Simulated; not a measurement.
In the unnamed program at the PBEsol level (PAW), Cu in the fcc (Cu type) structure (Fm-3m) relaxes to a = 3.564 Å. Cu has 12 nearest neighbours from 2.52 Å (cuboctahedral).

Electronic character: metallic (no gap).

An equation-of-state fit gives a bulk modulus of 1680 kbar. The relaxed-ion elastic constants in GPa are C11 = 210, C12 = 147, C44 = 93.9. The elastic constants imply a Debye temperature near 379 K.

Measured, for comparison: a (Å) 3.595 [static lattice; 0 K; as given in Gábor I. Csonka, John P. Perdew, Adrienn Ruzsinszky et al., Physical Review B (2009), arXiv:0903.4037] against 3.564; B₀ (GPa) 144 [static lattice; 0 K; as given in Daniel Mejia-Rodriguez, S. B. Trickey, Physical review. B. (2018), arXiv:1807.09216] against 168; C11 (GPa) 176 [0 K or low temperature; 0 K; as given in Cristiano Malica, Andrea Dal Corso, Journal of Physics Condensed Matter (2021), arXiv:2109.00459] against 210. The calculation is for a static lattice.

The cell was relaxed with PBEsol under the symmetry of its start. No spin polarisation was allowed. As this level gives no gap, shear constants depend on the k-mesh and smearing (Fermi–Dirac, 0.1 eV here).

Potentials: the later of the program's two PAW sets.
